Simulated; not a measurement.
System: 1T (CdI2-type) HfS2. Method: PBE0 form with 20 % exact exchange (PAW).

Settings: plane-wave cutoff 460 eV, 9×9×4 k mesh (along the axes of the cell as run), Fermi–Dirac smearing 0.01 eV, scalar-relativistic PAW data made under PBE.

Cell (relaxed with PBE-D3(BJ)):

```cif
data_HfS2
_chemical_formula_sum 'Hf1 S2'
_space_group_name_H-M_alt 'P-3m1'
_space_group_IT_number 164
_space_group_name_Hall '-P 3 2"'
_cell_length_a 3.60581
_cell_length_b 3.60581
_cell_length_c 5.76990
_cell_angle_alpha 90.000
_cell_angle_beta 90.000
_cell_angle_gamma 120.000
loop_
_atom_site_label
_atom_site_type_symbol
_atom_site_symmetry_multiplicity
_atom_site_Wyckoff_symbol
_atom_site_fract_x
_atom_site_fract_y
_atom_site_fract_z
_atom_site_occupancy
Hf1 Hf 1 a 0.00000 0.00000 0.00000 1
S1 S 2 d 0.33333 0.66667 0.25241 1
```

Task: Give the computed band gap, smallest direct gap on the k points sampled and direct gap at Γ.

Result: 
band gap: 2.03 eV
smallest direct gap on the k points sampled: 3.09 eV
direct gap at Γ: 3.14 eV

Measured, for comparison: band gap 1.8 eV (temperature not stated, not corrected to a static lattice, fundamental, indirect, sources range from 1.80 to 1.96; as tabulated in Rybak et al. (2022), arXiv:2210.12074).

Note: cell and atoms aren't relaxed at this level (pressure 2.0 GPa); the layer spacing is that of PBE-D3(BJ).

Spin–orbit coupling is not included.

Static lattice: no zero-point or thermal effects.
